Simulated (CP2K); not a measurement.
# PM6 run of CClF3 (SMILES FC(F)(F)Cl), part 2 of 2

CP2K 2026.2. The steps go on from the part before.

## (3) The doublet cation, same level

Contents of molecule.xyz:

```xyz
5

F      0.213700     0.019100     1.326100
C     -0.002200    -0.082500     0.026100
F     -1.249600    -0.474600    -0.167100
F      0.811700    -0.999000    -0.468500
Cl     0.276300     1.463300    -0.758000
```

Contents of qs.inp:

```
&GLOBAL
    PROJECT_NAME qs
    RUN_TYPE ENERGY
    PRINT_LEVEL MEDIUM
&END

&FORCE_EVAL
    METHOD QS
    &DFT
        CHARGE 1
        MULTIPLICITY 2
        LSD T
        ! Quickstep
        &QS
            METHOD PM6
            EPS_DEFAULT 1.0E-10
            &SE
                &COULOMB
                    CUTOFF [angstrom] 50
                    RC_RANGE [angstrom] 0
                &END
                &EXCHANGE
                    CUTOFF [angstrom] 50
                    RC_RANGE [angstrom] 0
                &END
            &END
        &END
        &POISSON
            PERIODIC NONE
            POISSON_SOLVER ANALYTIC
        &END
        ! self-consistent field
        &SCF
            SCF_GUESS ATOMIC
            EPS_SCF 1.0E-06
            MAX_SCF 80
            ADDED_MOS 2
            &DIAGONALIZATION
                ALGORITHM STANDARD
            &END
            &MIXING
                METHOD DIRECT_P_MIXING
                ALPHA 0.4
            &END
        &END
        &PRINT
            &MOMENTS
                PERIODIC F
                REFERENCE COM
                MAX_MOMENT 1
            &END
            &MO ON
                ENERGIES T
                OCCUPATION_NUMBERS T
                NDIGITS 6
                &EACH
                    QS_SCF 0
                &END
                ADD_LAST NUMERIC
            &END
            &HIRSHFELD OFF
            &END
        &END
    &END
    ! atoms, cell and kinds
    &SUBSYS
        ! vacuum box
        &CELL
            ABC [angstrom] 10.1 10.5 10.1
            PERIODIC NONE
        &END
        &TOPOLOGY
            COORD_FILE_NAME molecule.xyz
            COORD_FILE_FORMAT XYZ
            &CENTER_COORDINATES
            &END
        &END
    &END
&END
```

Run with:

```bash
OMP_NUM_THREADS=1 cp2k.psmp -i qs.inp -o qs.out
```

Log:

```text
CP2K| version string:                                       CP2K version 2026.2
 CP2K| Input file name                                                    qs.inp

 GLOBAL| Basis set file name                                           BASIS_SET
 GLOBAL| Potential file name                                           POTENTIAL
 GLOBAL| Coordinate file name                                       molecule.xyz
 GLOBAL| Method name                                                        CP2K
 GLOBAL| Project name                                                         qs
 GLOBAL| Run type                                                         ENERGY
 GLOBAL| FFT library                                                       FFTW3
 GLOBAL| Diagonalization library                                       ScaLAPACK
 GLOBAL| Global print level                                               MEDIUM
 GLOBAL| Total number of message passing processes                             1
 GLOBAL| Number of threads for this process                                    1
 GLOBAL| CPU model name                                                  UNKNOWN

 CELL| Volume [angstrom^3]:                                          1071.105000
 CELL| Vector a [angstrom]:      10.100     0.000     0.000   |a| =    10.100000
 CELL| Vector b [angstrom]:       0.000    10.500     0.000   |b| =    10.500000
 CELL| Vector c [angstrom]:       0.000     0.000    10.100   |c| =    10.100000
 CELL| Angle (b,c), alpha [degree]:                                    90.000000
 CELL| Angle (a,c), beta  [degree]:                                    90.000000
 CELL| Angle (a,b), gamma [degree]:                                    90.000000
 CELL| Numerically orthorhombic:                                             YES
 CELL| Periodicity                                                          NONE

 GENERATE|  Preliminary Number of Bonds generated:                             0
 GENERATE|  Achieved consistency in connectivity generation.

                                   2008 - 2015

 SEMIEMPIRICAL|                             Coulomb Integral cutoff/taper values
 SEMIEMPIRICAL| Cutoff [a.u.]                                             94.486
 SEMIEMPIRICAL| Taper  [a.u.]                                             94.486
 SEMIEMPIRICAL| Range  [a.u.]                                              0.000

 SEMIEMPIRICAL|                            Exchange Integral cutoff/taper values
 SEMIEMPIRICAL| Cutoff [a.u.]                                             94.486
 SEMIEMPIRICAL| Taper  [a.u.]                                             94.486
 SEMIEMPIRICAL| Range  [a.u.]                                              0.000

 ATOMIC KIND INFORMATION

  1. Atomic kind: F                                     Number of atoms:       3

     Orbital Basis Set                                           Fluorine_STO-6G

       Number of orbital shell sets:                                           2
       Number of orbital shells:                                               2
       Number of primitive Cartesian functions:                               12
       Number of Cartesian basis functions:                                    4
       Number of spherical basis functions:                                    4
       Norm type:                                                              2

     AE Potential information for                                       Fluorine
       Gaussian exponent of the core charge distribution:               3.858025
       Electronic configuration (s p d ...):                       2   5   0   0

  2. Atomic kind: C                                     Number of atoms:       1

     Orbital Basis Set                                             Carbon_STO-6G

       Number of orbital shell sets:                                           2
       Number of orbital shells:                                               2
       Number of primitive Cartesian functions:                               12
       Number of Cartesian basis functions:                                    4
       Number of spherical basis functions:                                    4
       Norm type:                                                              2

     AE Potential information for                                         Carbon
       Gaussian exponent of the core charge distribution:               3.373250
       Electronic configuration (s p d ...):                       2   2   0   0

  3. Atomic kind: Cl                                    Number of atoms:       1

     Orbital Basis Set                                           Chlorine_STO-6G

       Number of orbital shell sets:                                           3
       Number of orbital shells:                                               3
       Number of primitive Cartesian functions:                               18
       Number of Cartesian basis functions:                                   10
       Number of spherical basis functions:                                    9
       Norm type:                                                              2

     AE Potential information for                                       Chlorine
       Gaussian exponent of the core charge distribution:               2.040608
       Electronic configuration (s p d ...):                       2   5   0   0

 MOLECULE KIND INFORMATION

 All atoms are their own molecule, skipping detailed information

 TOTAL NUMBERS AND MAXIMUM NUMBERS

  Total number of            - Atomic kinds:                                   3
                             - Atoms:                                          5
                             - Shell sets:                                    11
                             - Shells:                                        11
                             - Primitive Cartesian functions:                 66
                             - Cartesian basis functions:                     26
                             - Spherical basis functions:                     25

  Maximum angular momentum of the orbital basis functions:                     2

 MODULE QUICKSTEP: ATOMIC COORDINATES IN ANGSTROM

   Atom Kind Element         X             Y             Z       Z(eff)     Mass
      1    1 F     9      5.482650      5.036950      6.092050   7.0000  18.9984
      2    2 C     6      5.266750      4.935350      4.792050   4.0000  12.0107
      3    1 F     9      4.019350      4.543250      4.598850   7.0000  18.9984
      4    1 F     9      6.080650      4.018850      4.297450   7.0000  18.9984
      5    3 Cl   17      5.545250      6.481150      4.007950   7.0000  35.4530

 SCF PARAMETERS         Density guess:                                    ATOMIC
                        --------------------------------------------------------
                        max_scf:                                              80
                        max_scf_history:                                       0
                        max_diis:                                              4
                        --------------------------------------------------------
                        eps_scf:                                        1.00E-06
                        eps_scf_history:                                0.00E+00
                        eps_diis:                                       1.00E-01
                        eps_eigval:                                     1.00E-05
                        --------------------------------------------------------
                        level_shift [a.u.]:                             0.000000
                        added MOs                                         2    2
                        --------------------------------------------------------
                        Mixing method:                           DIRECT_P_MIXING
                        --------------------------------------------------------
                        No outer SCF

 PW_GRID| Information for grid number                                          1
 PW_GRID| Cutoff [a.u.]                                                      1.0
 PW_GRID| spherical cutoff:                                                   NO
 PW_GRID|   Bounds   1             -4       4                Points:           9
 PW_GRID|   Bounds   2             -4       4                Points:           9
 PW_GRID|   Bounds   3             -4       4                Points:           9
 PW_GRID| Volume element (a.u.^3)   9.915         Volume (a.u.^3)      7228.1749
 PW_GRID| Grid span                                                    FULLSPACE

 POISSON| Solver                                                        ANALYTIC
 POISSON| Periodicity                                                       NONE

 Extrapolation method: initial_guess

 Spin 1

 Number of electrons:                                                         16
 Number of occupied orbitals:                                                 16
 Number of molecular orbitals:                                                18

 Spin 2

 Number of electrons:                                                         15
 Number of occupied orbitals:                                                 15
 Number of molecular orbitals:                                                17

 Number of orbital functions:                                                 25
 Number of independent orbital functions:                                     25

 SCF WAVEFUNCTION OPTIMIZATION

  Step     Update method      Time    Convergence         Total energy    Change
  ------------------------------------------------------------------------------
     1 P_Mix/Diag. 0.40E+00    0.0     0.43929672       -62.0330444975 -6.20E+01
     2 P_Mix/Diag. 0.40E+00    0.0     0.25995742       -63.1196740322 -1.09E+00
     3 P_Mix/Diag. 0.40E+00    0.0     0.15475326       -63.9005339570 -7.81E-01
     4 P_Mix/Diag. 0.40E+00    0.0     0.09680177       -64.4303953406 -5.30E-01
     5 DIIS/Diag.  0.15E-01    0.0     0.17442978       -64.7775519129 -3.47E-01
     6 P_Mix/Diag. 0.40E+00    0.0     0.00664331       -65.3804620052 -6.03E-01
     7 DIIS/Diag.  0.30E-03    0.0     0.00389006       -65.3805830978 -1.21E-04
     8 DIIS/Diag.  0.73E-03    0.0     0.00053788       -65.3808332600 -2.50E-04
     9 DIIS/Diag.  0.89E-03    0.0     0.00141356       -65.3808138168  1.94E-05
    10 DIIS/Diag.  0.62E-03    0.0     0.00088592       -65.3808311316 -1.73E-05
    11 DIIS/Diag.  0.85E-03    0.0     0.00298624       -65.3807974646  3.37E-05
    12 DIIS/Diag.  0.36E-04    0.0     0.00008600       -65.3808655856 -6.81E-05
    13 DIIS/Diag.  0.23E-04    0.0     0.00008459       -65.3808656683 -8.26E-08
    14 DIIS/Diag.  0.67E-05    0.0     0.00001963       -65.3808657015 -3.32E-08
    15 DIIS/Diag.  0.22E-05    0.0     0.00000931       -65.3808657034 -1.89E-09
    16 DIIS/Diag.  0.50E-06    0.0     0.00000142       -65.3808657037 -2.88E-10
    17 DIIS/Diag.  0.20E-06    0.0     0.00000068       -65.3808657037 -1.04E-11

  *** SCF run converged in    17 steps ***

  Core-core repulsion energy [eV]:                           2535.26107468538703
  Core Hamiltonian energy [eV]:                             -2892.58515279689846
  Two-electron integral energy [eV]:                        -2843.55951085091419
  Electronic energy [eV]:                                   -4314.36490822235646

  Total energy [eV]:                                        -1779.10383353696875

  Atomic reference energy [eV]:                              1783.70876806118008
  Heat of formation [kcal/mol]:                               106.19232127193500

 MO| ALPHA EIGENVALUES AND OCCUPATION NUMBERS
 MO|
 MO|  Index      Eigenvalue [a.u.]        Eigenvalue [eV]             Occupation
 MO|      1              -1.823416             -49.617671               1.000000
 MO|      2              -1.822205             -49.584709               1.000000
 MO|      3              -1.814225             -49.367570               1.000000
 MO|      4              -1.292705             -35.176303               1.000000
 MO|      5              -1.129359             -30.731433               1.000000
 MO|      6              -0.961308             -26.158522               1.000000
 MO|      7              -0.949646             -25.841195               1.000000
 MO|      8              -0.947881             -25.793145               1.000000
 MO|      9              -0.848555             -23.090346               1.000000
 MO|     10              -0.845330             -23.002596               1.000000
 MO|     11              -0.839408             -22.841459               1.000000
 MO|     12              -0.803554             -21.865819               1.000000
 MO|     13              -0.799601             -21.758247               1.000000
 MO|     14              -0.767058             -20.872718               1.000000
 MO|     15              -0.764850             -20.812637               1.000000
 MO|     16              -0.720846             -19.615225               1.000000
 MO|     17              -0.288972              -7.863327               0.000000
 MO|     18              -0.151718              -4.128464               0.000000
 MO| Sum:                                                              16.000000
 MO| E(Fermi):           -0.720846 a.u.        -19.615225 eV
 MO| Band gap:            0.431874 a.u.         11.751898 eV

 MO| BETA EIGENVALUES AND OCCUPATION NUMBERS
 MO|
 MO|  Index      Eigenvalue [a.u.]        Eigenvalue [eV]             Occupation
 MO|      1              -1.822191             -49.584334               1.000000
 MO|      2              -1.820959             -49.550818               1.000000
 MO|      3              -1.814674             -49.379797               1.000000
 MO|      4              -1.200210             -32.659366               1.000000
 MO|      5              -1.051588             -28.615171               1.000000
 MO|      6              -0.947869             -25.792835               1.000000
 MO|      7              -0.945364             -25.724673               1.000000
 MO|      8              -0.942032             -25.633992               1.000000
 MO|      9              -0.848798             -23.096976               1.000000
 MO|     10              -0.845746             -23.013917               1.000000
 MO|     11              -0.839933             -22.855734               1.000000
 MO|     12              -0.799204             -21.747455               1.000000
 MO|     13              -0.797091             -21.689957               1.000000
 MO|     14              -0.754761             -20.538080               1.000000
 MO|     15              -0.695228             -18.918117               1.000000
 MO|     16              -0.429031             -11.674541               0.000000
 MO|     17              -0.277976              -7.564125               0.000000
 MO| Sum:                                                              15.000000
 MO| E(Fermi):           -0.695228 a.u.        -18.918117 eV
 MO| Band gap:            0.266197 a.u.          7.243576 eV

 POPULATION ANALYSIS

 # Atom  Element  Kind  Atomic population (alpha,beta)   Net charge  Spin moment
      1     F        1           3.510702     3.498110    -0.008812     0.012593
      3     F        1           3.510848     3.497127    -0.007975     0.013722
      4     F        1           3.508521     3.513900    -0.022421    -0.005379
      2     C        2           1.848072     1.898865     0.253063    -0.050794
      5     Cl       3           3.621857     2.591998     0.786145     1.029858
 # Total charge and spin        16.000000    15.000000     1.000000

 SE_DIPOLE| Dipole type                                             non-periodic
 SE_DIPOLE| Moment [a.u.]          -0.29555280      -1.79096816       0.88426847
 SE_DIPOLE| Moment [Debye]         -0.75122022      -4.55218656       2.24758606
 SE_DIPOLE| Derivative [a.u.]       0.00000000       0.00000000       0.00000000

 ENERGY| Total FORCE_EVAL ( QS ) energy [hartree]            -65.380865703686453

 MEMORY| Estimated peak process memory [MiB]                                 138

 -------------------------------------------------------------------------------
 ----                             MULTIGRID INFO                            ----
 -------------------------------------------------------------------------------
 total grid count     :          1806              cutoff [a.u.]            1.00

 -------------------------------------------------------------------------------
 -                                                                             -
 -                                T I M I N G                                  -
 -                                                                             -
 -------------------------------------------------------------------------------
 SUBROUTINE                       CALLS  ASD         SELF TIME        TOTAL TIME
                                MAXIMUM       AVERAGE  MAXIMUM  AVERAGE  MAXIMUM
 CP2K                                 1  1.0    0.002    0.002    0.037    0.037
 qs_energies                          1  2.0    0.000    0.000    0.031    0.031
 scf_env_do_scf                       1  3.0    0.000    0.000    0.030    0.030
 scf_env_do_scf_inner_loop           17  4.0    0.000    0.000    0.030    0.030
 qs_scf_new_mos                      17  5.0    0.000    0.000    0.022    0.022
 calculate_dm_sparse                 34  6.0    0.000    0.000    0.013    0.013
 cp_dbcsr_plus_fm_fm_t               34  7.0    0.000    0.000    0.013    0.013
 dbcsr_multiply_generic              34  8.0    0.001    0.001    0.010    0.010
 qs_ks_update_qs_env                 17  5.0    0.000    0.000    0.007    0.007
 rebuild_ks_matrix                   17  6.0    0.000    0.000    0.006    0.006
 build_se_fock_matrix                17  7.0    0.000    0.000    0.006    0.006
 make_m2s                            68  9.0    0.000    0.000    0.006    0.006
 build_fock_matrix_coulomb           17  8.0    0.001    0.001    0.005    0.005
 dbcsr_finalize                     597 10.2    0.001    0.001    0.003    0.003
 dbcsr_complete_redistribute        102  8.3    0.001    0.001    0.003    0.003
 -------------------------------------------------------------------------------

 -------------------------------------------------------------------------------
```

Wall time 0.22 s (1 thread of Arm Neoverse V2, shared host).

## (4) What came out

The summary covers parts 1 to 2.

Level: PM6.

```
                                          quantity            value
                       singlet CClF3: total energy     -65.82077 Eh
                      singlet CClF3: dipole moment           0.19 D
                        singlet CClF3: HOMO energy        -12.26 eV
                        singlet CClF3: LUMO energy         -0.96 eV
                      singlet CClF3: HOMO–LUMO gap         11.30 eV
                  singlet CClF3: heat of formation  -169.8 kcal/mol
                      doublet cation: total energy     -65.38087 Eh
doublet cation: HOMO energy (highest over α and β)        -18.92 eV
 doublet cation: LUMO energy (lowest over α and β)        -11.67 eV
                 doublet cation: heat of formation   106.2 kcal/mol
vertical ionisation energy (to the doublet cation)        11.970 eV
```

In words: The vertical ionisation energy comes to 11.97 eV (1155 kJ/mol). The measured dipole moment is 0.50 D (NIST CCCBDB); the computed value is 0.31 D (62 %) too low.
